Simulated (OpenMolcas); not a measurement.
# HF (hydrogen fluoride), step by step

Wanted: the energy (HF/ANO-L-VDZP), then the energy (CASSCF(10,10)/ANO-L-VDZP), then a single-point energy (CASPT2(10,10)/ANO-L-VDZP) of HF (hydrogen fluoride). 

Program for the calculation: OpenMolcas 26.06.

**The experiment to reproduce.**

From NIST CCCBDB, for the gas: dipole moment 1.82 D.

How close the calculation comes is told below.

### 1 The system as given

HF has 2 atoms, charge 0, and is taken as a singlet. SMILES: `F`. Geometry: relaxed at PBE0-D4/def2-TZVP.

Bond lengths: F1–H2 0.920 Å.

### 2 A single-point energy at HF/ANO-L-VDZP (RICD fitting) (run 1)

struct.xyz reads:

```xyz
2

F     -0.390000     0.144600    -0.196400
H      0.390000    -0.144600     0.196400
```

step1.input reads:

```
&GATEWAY
 Coord=struct.xyz
 Basis=ANO-L-VDZP
 Group=NoSym
 RICD

&SEWARD

&SCF
 PrOrbitals=1 1
```

Command:

```
export MOLCAS_MEM=1860
pymolcas step1.input > step1.log
```

Log, shortened:

```text
--- Start Module: gateway ---
[...]
--- Stop Module: gateway /rc=_RC_ALL_IS_WELL_ ---
--- Start Module: seward ---
[...]
      Basis functions           19
--- Stop Module: seward /rc=_RC_ALL_IS_WELL_ ---
--- Start Module: scf ---
[...]
       Convergence after   9 Iterations
[...]
::    Total SCF energy                               -100.0571596247
[...]
      Total spin, S                                     0.0000000000
[...]
      Total electronic charge=   10.000000
      Total            charge=   -0.000000
[...]
      Dipole Moment (debye):
      Origin of the operator (angstrom)=   -0.3507    0.1300   -0.1766
                   X=  1.6411E+00               Y= -6.0847E-01               Z=  8.2644E-01           Total=  1.9356E+00
      Quadrupole Moment (debye*angstrom):
[...]
--- Stop Module: scf /rc=_RC_ALL_IS_WELL_ ---
[...]
```

It took 1.8 s on 1 thread of Arm Neoverse V1, shared host; peak memory 0.083 GiB.

### 3 The energy at CASSCF(10,10)/ANO-L-VDZP (RICD fitting) (run 2)

struct.xyz is that of step 2.

step2.input reads:

```
* FH CASSCF
>>> EXPORT MOLCAS_PRINT=2
&GATEWAY
COORD=struct.xyz
BASIS=ANO-L-VDZP
GROUP=NoSym
RICD
&SEWARD
&RASSCF
FILEORB=$CurrDir/step1.ScfOrb
SPIN=1
NACTEL=10 0 0
INACTIVE=0
RAS2=10
ORBLISTING=Nothing
```

Command:

```
export MOLCAS_MEM=1860
pymolcas step2.input > step2.log
```

Log, shortened:

```text
--- Start Module: gateway ---
[...]
--- Stop Module: gateway /rc=_RC_ALL_IS_WELL_ ---
--- Start Module: seward ---
[...]
      Basis functions           19
--- Stop Module: seward /rc=_RC_ALL_IS_WELL_ ---
--- Start Module: rasscf ---
[...]
      Number of active orbitals                 10
[...]
      Spin quantum number                      0.0
[...]
      Active orbitals                           10
[...]
      Number of CSFs                         19404
[...]
      Number of root(s) required                 1
[...]
 ###    WARNING: Large orbital rotation.                                     ###
 ###############################################################################
      Molecular orbital   6 of symmetry 1 MO space 2  weight is    0.164404
[...]
 ###    WARNING: Large orbital rotation.                                     ###
 ###############################################################################
      Molecular orbital  13 of symmetry 1 MO space 3  weight is    0.255586
[...]
      Convergence after 12 iterations
[...]
      printout of CI-coefficients larger than  0.05 for root  1
      energy=    -100.192142
      conf/sym  1111111111     Coeff  Weight
             1  2222200000   0.98025 0.96088
            32  2222000200  -0.05491 0.00302
           111  2220200020  -0.05491 0.00302
           164  2202202000  -0.07892 0.00623
           257  222uu00dd0   0.05145 0.00265
           264  22u2u0dd00  -0.05115 0.00262
[...]
      Natural orbitals and occupation numbers for root  1
      sym 1:   1.999969   1.989731   1.972080   1.978938   1.978938   0.009958   0.027623   0.020320   0.020320   0.002122
      ************************************************************************************************************************
      *                                                    Final results                                                     *
[...]
::    RASSCF root number  1 Total energy:   -100.19214162
[...]
      Total electronic charge=   10.000000
      Total            charge=   -0.000000
[...]
      Dipole Moment (debye):
      Origin of the operator (angstrom)=   -0.3507    0.1300   -0.1766
                   X=  1.5664E+00               Y= -5.8078E-01               Z=  7.8884E-01           Total=  1.8475E+00
      Quadrupole Moment (debye*angstrom):
[...]
--- Stop Module: rasscf /rc=_RC_ALL_IS_WELL_ ---
[...]
```

Run time: 4.5 s. Hardware: 1 thread of Arm Neoverse V1, shared host; peak memory 0.083 GiB.

### 4 A single-point energy at CASPT2(10,10)/ANO-L-VDZP (RICD fitting, ipea shift 0.25 Eh, pt2 variant SS) (run 3)

struct.xyz is that of step 3.

step3.input reads:

```
* FH CASPT2

&GATEWAY
  Coord
  struct.xyz
  Basis
  ANO-L-VDZP
  Group
  NoSym
  RICD

&SEWARD

&RASSCF
  FileOrb
  $CurrDir/step2.RasOrb
  Spin
  1
  Nactel
  10 0 0
  Inactive
  0
  Ras2
  10
  OrbListing
  Nothing

&CASPT2
  Imaginary
  0.2
```

Command:

```
export MOLCAS_MEM=1860
pymolcas step3.input > step3.log
```

Log, shortened:

```text
--- Start Module: gateway ---
[...]
--- Stop Module: gateway /rc=_RC_ALL_IS_WELL_ ---
[...]
      Basis functions           19
[...]
--- Start Module: rasscf ---
[...]
      Number of active orbitals                 10
[...]
      Spin quantum number                      0.0
[...]
      Active orbitals                           10
[...]
      Number of CSFs                         19404
[...]
      Number of root(s) required                 1
[...]
      Convergence after  5 iterations
[...]
      printout of CI-coefficients larger than  0.05 for root  1
      energy=    -100.192142
      conf/sym  1111111111     Coeff  Weight
             1  2222200000   0.98025 0.96088
            32  2222000200  -0.05491 0.00302
           111  2220200020  -0.05491 0.00302
           164  2202202000  -0.07891 0.00623
           257  222uu00dd0   0.05145 0.00265
           264  22u2u0dd00  -0.05115 0.00262
[...]
      Natural orbitals and occupation numbers for root  1
      sym 1:   1.999969   1.989731   1.972081   1.978938   1.978938   0.009958   0.027622   0.020320   0.020320   0.002123
      ************************************************************************************************************************
      *                                                    Final results                                                     *
[...]
::    RASSCF root number  1 Total energy:   -100.19214162
[...]
      Total electronic charge=   10.000000
      Total            charge=   -0.000000
[...]
      Dipole Moment (debye):
      Origin of the operator (angstrom)=   -0.3507    0.1300   -0.1766
                   X=  1.5664E+00               Y= -5.8079E-01               Z=  7.8884E-01           Total=  1.8475E+00
      Quadrupole Moment (debye*angstrom):
[...]
--- Stop Module: rasscf /rc=_RC_ALL_IS_WELL_ ---
[...]
--- Start Module: caspt2 ---
[...]
      E2 (Variational):          -0.0774470346
      Total energy:            -100.2695886588
[...]
      Reference weight:           0.98783
[...]
::    CASPT2 Root  1     Total energy:   -100.26958866
[...]
--- Stop Module: caspt2 /rc=_RC_ALL_IS_WELL_ ---
[...]
```

Wall time 7.2 s (1 thread of Arm Neoverse V1, shared host); peak memory 0.083 GiB.

### 5 Summary of results

| quantity | value |
| --- | --- |
| run 1, HF/ANO-L-VDZP: total energy | -100.05716 Eh |
| run 1, HF/ANO-L-VDZP: dipole moment | 1.94 D |
| run 1, HF/ANO-L-VDZP: HOMO energy | -17.92 eV |
| run 1, HF/ANO-L-VDZP: LUMO energy | 2.43 eV |
| run 1, HF/ANO-L-VDZP: HOMO–LUMO gap | 20.36 eV |
| run 2, CASSCF(10,10)/ANO-L-VDZP: total energy | -100.19214 Eh |
| run 2, CASSCF(10,10)/ANO-L-VDZP: dipole moment (CASSCF density) | 1.85 D |
| run 3, CASPT2(10,10)/ANO-L-VDZP: total energy | -100.26959 Eh |
| run 3, CASPT2(10,10)/ANO-L-VDZP: dipole moment (CASSCF density) | 1.85 D |

At HF/ANO-L-VDZP: The measured dipole moment is 1.82 D (NIST CCCBDB); the computed value is 0.12 D (6 %) too high.
